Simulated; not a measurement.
# AlH₂+ (triplet): wave-function methods side by side at distance Al1–H2 = 3.875 Å, cc-pVTZ, part 2 of 2

Gaussian basis; cc-pVTZ, core rule «outside noble gas», up to 5 orbitals frozen.

## 9. CASSCF and MRCISD+Q, 4 electrons in 4 orbitals

in.yaml reads:

```yaml
crystal:
  periodic: [false, false, false]
  atoms:
    - {symbol: Al, position_ang: [0.000000, -0.039087, -0.165906]}
    - {symbol: H, position_ang: [0.000000, 1.984982, 3.138450]}
    - {symbol: H, position_ang: [0.000000, -0.938666, 1.302685]}
basis:
  gaussian: {orbitals: cc-pVTZ}
total_charge: 1
magnetization: {spin_polarized: false, initial_magnetization: 2}
correlation: {method: fic_mrcisd_q, electrons: outside_noble_gas, active_space: {window: {electrons: 4, orbitals: 4}}}
```

On the command line:

```bash
dft run in.yaml --threads 1 --pin off --events-out ev --progress --plain --max-ram 2393MiB
```

Output, shortened:

```text
Functional definition: HF
  name "HF"
  cite "Fock, Z. Phys. 61, 126 (1930) doi:10.1007/BF01340294"
  parent pbe
[...]
358 factors; integrals over basis functions are off by at most 9.0e-4 eV
[...]
mean field -6603.85983481 eV, -242.6873726723 hartree, gradient 2.1e-6 eV, S^2 2.000000; 0 other end points of the search recorded, 0 dependent functions left out
reference -6603.85983481 eV, -242.6873726723 hartree; 8, 6 occupied and 54, 56 virtual orbitals, 358 factors
state -6604.48355186 eV, -242.7102938510 hartree
contracted CI cycle   1: correlation 0.00000000 eV, 0.0000000000 hartree, residual 6.33e0 eV
contracted CI cycle   2: correlation -0.75211955 eV, -0.0276398838 hartree, residual 2.02e0 eV
contracted CI cycle   3: correlation -0.81580106 eV, -0.0299801359 hartree, residual 5.82e-1 eV
contracted CI cycle   4: correlation -0.82233832 eV, -0.0302203758 hartree, residual 2.29e-1 eV
contracted CI cycle   5: correlation -0.82321837 eV, -0.0302527171 hartree, residual 8.11e-2 eV
contracted CI cycle   6: correlation -0.82332551 eV, -0.0302566545 hartree, residual 2.64e-2 eV
contracted CI cycle   7: correlation -0.82333660 eV, -0.0302570618 hartree, residual 8.57e-3 eV
contracted CI cycle   8: correlation -0.82333770 eV, -0.0302571024 hartree, residual 2.33e-3 eV
contracted CI cycle   9: correlation -0.82333778 eV, -0.0302571052 hartree, residual 6.68e-4 eV
state -6604.48355186 eV, -242.7102938510 hartree; corrected -6605.33078915 eV, -242.7414292472 hartree
Total energy: -6605.33078915 eV, -242.7414292472 hartree
```

Wall time 1.4 s (1 thread of Intel Xeon Platinum 8259CL at 2.50GHz, shared host).

From the report: 36 determinants; active occupations 1.96, 1.00, 1.00, 0.04.

## 10. CASSCF and NEVPT2, 4 electrons in 4 orbitals

in.yaml, as its differences from that of step 9:

```diff
@@ -10,2 +10,2 @@
 magnetization: {spin_polarized: false, initial_magnetization: 2}
-correlation: {method: fic_mrcisd_q, electrons: outside_noble_gas, active_space: {window: {electrons: 4, orbitals: 4}}}
+correlation: {method: sc_nevpt2, electrons: outside_noble_gas, active_space: {window: {electrons: 4, orbitals: 4}}}
```

Launched as before.

Output:

```text
Functional definition: HF
  name "HF"
  cite "Fock, Z. Phys. 61, 126 (1930) doi:10.1007/BF01340294"
  parent pbe
  exchange = exact_x
  correlation = 0
358 factors; integrals over basis functions are off by at most 9.0e-4 eV
mean field evaluation 1: about -6603.1597 eV, gradient 6.4e0 eV
mean field evaluation 2: about -6603.1611 eV, gradient 6.4e0 eV
mean field evaluation 4: about -6603.7936 eV, gradient 1.1e0 eV
mean field evaluation 8: about -6603.8589 eV, gradient 1.5e-1 eV
mean field evaluation 16: about -6603.8598 eV, gradient 2.1e-6 eV
mean field -6603.85983481 eV, -242.6873726723 hartree, gradient 2.1e-6 eV, S^2 2.000000; 0 other end points of the search recorded, 0 dependent functions left out
reference -6603.85983481 eV, -242.6873726723 hartree; 8, 6 occupied and 54, 56 virtual orbitals, 358 factors
state -6604.48355186 eV, -242.7102938510 hartree
state -6604.48355186 eV, -242.7102938510 hartree; corrected -6604.99108221 eV, -242.7289452474 hartree
Total energy: -6604.99108221 eV, -242.7289452474 hartree
```

Wall time 1.1 s (1 thread of Intel Xeon Platinum 8259CL at 2.50GHz, shared host).

From the report: 36 determinants; active occupations 1.96, 1.00, 1.00, 0.04.

## 11. CASSCF and MRCISD+Q, 4 electrons in 6 orbitals

in.yaml, as its differences from that of step 10:

```diff
@@ -10,2 +10,2 @@
 magnetization: {spin_polarized: false, initial_magnetization: 2}
-correlation: {method: sc_nevpt2, electrons: outside_noble_gas, active_space: {window: {electrons: 4, orbitals: 4}}}
+correlation: {method: fic_mrcisd_q, electrons: outside_noble_gas, active_space: {window: {electrons: 4, orbitals: 6}, shells: [{species: Al, l: s, shell: 3}, {species: Al, l: p, shell: 3}, {species: H, l: s, shell: 1}]}}
```

Launched as before.

Output, shortened:

```text
Functional definition: HF
  name "HF"
  cite "Fock, Z. Phys. 61, 126 (1930) doi:10.1007/BF01340294"
  parent pbe
[...]
663 factors; integrals over basis functions are off by at most 1.8e-7 eV
[...]
mean field -6603.85984032 eV, -242.6873728749 hartree, gradient 1.8e-6 eV, S^2 2.000000; 0 other end points of the search recorded, 0 dependent functions left out
reference -6603.85984032 eV, -242.6873728749 hartree; 8, 6 occupied and 54, 56 virtual orbitals, 663 factors
state -6604.80461223 eV, -242.7220926021 hartree
contracted CI cycle   1: correlation 0.00000000 eV, 0.0000000000 hartree, residual 5.51e0 eV
contracted CI cycle   2: correlation -0.48715477 eV, -0.0179026077 hartree, residual 1.36e0 eV
contracted CI cycle   3: correlation -0.51197224 eV, -0.0188146328 hartree, residual 2.79e-1 eV
contracted CI cycle   4: correlation -0.51320776 eV, -0.0188600374 hartree, residual 7.45e-2 eV
contracted CI cycle   5: correlation -0.51327303 eV, -0.0188624361 hartree, residual 1.63e-2 eV
contracted CI cycle   6: correlation -0.51327657 eV, -0.0188625661 hartree, residual 3.99e-3 eV
contracted CI cycle   7: correlation -0.51327677 eV, -0.0188625734 hartree, residual 8.47e-4 eV
state -6604.80461223 eV, -242.7220926021 hartree; corrected -6605.32474024 eV, -242.7412069538 hartree
Total energy: -6605.32474024 eV, -242.7412069538 hartree
Checks for a lower state left out: starts, orbital_swaps
```

Wall time 1.8 s (1 thread of Intel Xeon Platinum 8259CL at 2.50GHz, shared host).

From the report: 125 determinants; active occupations 1.93, 1.00, 0.99, 0.04, 0.02, 0.02.

## 12. CASSCF and NEVPT2, 4 electrons in 6 orbitals

in.yaml reads:

```yaml
crystal:
  periodic: [false, false, false]
  atoms:
    - {symbol: Al, position_ang: [0.000000, -0.039087, -0.165906]}
    - {symbol: H, position_ang: [0.000000, 1.984982, 3.138450]}
    - {symbol: H, position_ang: [0.000000, -0.938666, 1.302685]}
basis:
  gaussian: {orbitals: cc-pVTZ}
total_charge: 1
magnetization: {spin_polarized: false, initial_magnetization: 2}
correlation: {method: sc_nevpt2, electrons: outside_noble_gas, active_space: {window: {electrons: 4, orbitals: 6}, shells: [{species: Al, l: s, shell: 3}, {species: Al, l: p, shell: 3}, {species: H, l: s, shell: 1}]}}
```

The command is unchanged.

Output:

```text
Functional definition: HF
  name "HF"
  cite "Fock, Z. Phys. 61, 126 (1930) doi:10.1007/BF01340294"
  parent pbe
  exchange = exact_x
  correlation = 0
663 factors; integrals over basis functions are off by at most 1.8e-7 eV
mean field evaluation 1: about -6603.1596 eV, gradient 6.4e0 eV
mean field evaluation 2: about -6603.1611 eV, gradient 6.4e0 eV
mean field evaluation 4: about -6603.7937 eV, gradient 1.1e0 eV
mean field evaluation 8: about -6603.8589 eV, gradient 1.5e-1 eV
mean field evaluation 16: about -6603.8598 eV, gradient 1.8e-6 eV
mean field -6603.85984032 eV, -242.6873728749 hartree, gradient 1.8e-6 eV, S^2 2.000000; 0 other end points of the search recorded, 0 dependent functions left out
reference -6603.85984032 eV, -242.6873728749 hartree; 8, 6 occupied and 54, 56 virtual orbitals, 663 factors
state -6604.80461223 eV, -242.7220926021 hartree
state -6604.80461223 eV, -242.7220926021 hartree; corrected -6605.17353021 eV, -242.7356500877 hartree
Total energy: -6605.17353021 eV, -242.7356500877 hartree
Checks for a lower state left out: starts, orbital_swaps
```

Run time: 1.1 s. Hardware: 1 thread of Intel Xeon Platinum 8259CL at 2.50GHz, shared host.

From the report: 125 determinants; active occupations 1.93, 1.00, 0.99, 0.04, 0.02, 0.02.

## 13. Full CI

in.yaml reads:

```yaml
crystal:
  periodic: [false, false, false]
  atoms:
    - {symbol: Al, position_ang: [0.000000, -0.039087, -0.165906]}
    - {symbol: H, position_ang: [0.000000, 1.984982, 3.138450]}
    - {symbol: H, position_ang: [0.000000, -0.938666, 1.302685]}
basis:
  gaussian: {orbitals: cc-pVTZ}
total_charge: 1
magnetization: {spin_polarized: false, initial_magnetization: 2}
correlation: {method: fci, electrons: outside_noble_gas}
```

Launched as before.

Output:

```text
Functional definition: HF
  name "HF"
  cite "Fock, Z. Phys. 61, 126 (1930) doi:10.1007/BF01340294"
  parent pbe
  exchange = exact_x
  correlation = 0
663 factors; integrals over basis functions are off by at most 1.8e-7 eV
mean field evaluation 1: about -6603.1596 eV, gradient 6.4e0 eV
mean field evaluation 2: about -6603.1611 eV, gradient 6.4e0 eV
mean field evaluation 4: about -6603.7937 eV, gradient 1.1e0 eV
mean field evaluation 8: about -6603.8589 eV, gradient 1.5e-1 eV
mean field evaluation 16: about -6603.8598 eV, gradient 1.8e-6 eV
mean field -6603.85984032 eV, -242.6873728749 hartree, gradient 1.8e-6 eV, S^2 2.000000; 0 other end points of the search recorded, 0 dependent functions left out
5 core orbitals not correlated: weight in the atoms' cores, before any rotation towards them, 1.000 or more for the frozen orbitals, at most 0.000 for the correlated occupied ones
reference -6603.85984032 eV, -242.6873728749 hartree; 3, 1 occupied and 54, 56 virtual orbitals, 663 factors
state -6605.33241749 eV, -242.7414890877 hartree
Total energy: -6605.33241749 eV, -242.7414890877 hartree
```

It took 6.5 s on 1 thread of Intel Xeon Platinum 8259CL at 2.50GHz, shared host; peak memory 0.27 GiB.

From the report: 1,292,040 determinants, symmetry A'.

## 14. Natural occupations

Natural occupations of the FCI state about the gap (report; correlated orbitals 1 to 10): 1.920, 1.000, 0.987, 0.034, 0.020, 0.020, 0.005, 0.005, 0.005, 0.002. The count of effectively unpaired electrons, Σ n²(2 − n)², is 2.03; a single determinant of this spin has 2.

## 15. Misses and costs

The yardstick is full CI for this spin, exact in this basis with these frozen cores. Rows without a time come out of other runs: HF, MP2 and CCSD of CCSD(T), CCSDT of CCSDT(Q), CASSCF and MRCISD of the multireference runs. The times of RCCSD(T), UCCSD(T) include forces.

Differences are taken before rounding.

| method | energy from the lowest RHF (meV) | from FCI (meV) | time |
| --- | --- | --- | --- |
| RHF | 0.0 | +1472.6 |  |
| UHF | -178.0 | +1294.6 |  |
| RMP2 | -1038.8 | +433.8 |  |
| UMP2 | -1071.0 | +401.5 |  |
| CISD | -1433.7 | +38.9 | 1.1 s |
| RCCSD | -1438.3 | +34.3 |  |
| UCCSD | -1449.8 | +22.8 |  |
| RCCSD(T) | -1464.2 | +8.4 | 4 s |
| UCCSD(T) | -1466.7 | +5.9 | 3.3 s |
| BCCD(T) | -1465.1 | +7.5 | 1.6 s |
| RCCSDT | -1472.6 | 0.0 |  |
| UCCSDT | -1473.8 | -1.2 |  |
| RCCSDT(Q) | -1472.6 | 0.0 | 13 s |
| UCCSDT(Q) | -1473.8 | -1.3 | 12 s |
| CASSCF pair | -623.7 | +848.9 |  |
| NEVPT2 pair | -1131.2 | +341.3 | 1.1 s |
| MRCISD pair | -1447.1 | +25.5 |  |
| MRCISD+Q pair | -1471.0 | +1.6 | 1.4 s |
| CASSCF valence | -944.8 | +527.8 |  |
| NEVPT2 valence | -1313.7 | +158.9 | 1.1 s |
| MRCISD valence | -1458.1 | +14.5 |  |
| MRCISD+Q valence | -1464.9 | +7.7 | 1.8 s |
| FCI | -1472.6 | 0 | 6.5 s |

Among the levels timed on like hardware and quicker than the yardstick, those that no quicker one beats, quickest first: NEVPT2 valence (1.1 s, +158.9 meV); CISD (1.1 s, +38.9 meV); MRCISD+Q pair (1.4 s, +1.6 meV).

## 16. Summary of results

The summary covers parts 1 to 2.

| quantity | value |
| --- | --- |
| FCI below the RHF energy | -1.4726 eV |
| RMP2 from FCI | +433.8 meV |
| UMP2 from FCI | +401.5 meV |
| RCCSD from FCI | +34.3 meV |
| RCCSD(T) from FCI | +8.4 meV |
| UCCSD(T) from FCI | +5.9 meV |
| RCCSDT(Q) from FCI | 0.0 meV |
| UCCSDT(Q) from FCI | -1.3 meV |
| NEVPT2 pair from FCI | +341.3 meV |
| MRCISD+Q pair from FCI | +1.6 meV |
| NEVPT2 valence from FCI | +158.9 meV |
| levels within 1 kcal/mol (43 meV) | CISD, RCCSD, UCCSD, RCCSD(T), UCCSD(T), BCCD(T), RCCSDT, UCCSDT, RCCSDT(Q), UCCSDT(Q), MRCISD pair, MRCISD+Q pair, MRCISD valence, MRCISD+Q valence |
| T1 diagnostic | 0.050 |
| effectively unpaired electrons | 2.03 |

**Reading.** RCCSD(T) lands +8.4 meV from the yardstick (0.6 % of the correlation energy). The occupations are near whole numbers, but T1 = 0.050 shows that the orbitals relax strongly. Of the multireference levels listed MRCISD+Q pair comes nearest in total energy (+1.6 meV), which doesn't show that its space is the better one. These misses are within one basis, not against nature; the frozen cores of restricted and unrestricted runs differ, which can shift their rows.

For cost: MRCISD+Q pair gets within 1.6 meV in 1.4 s, where FCI took 6.5 s; the quickest level in the cost chart, NEVPT2 valence, takes 1.1 s and misses by 158.9 meV.
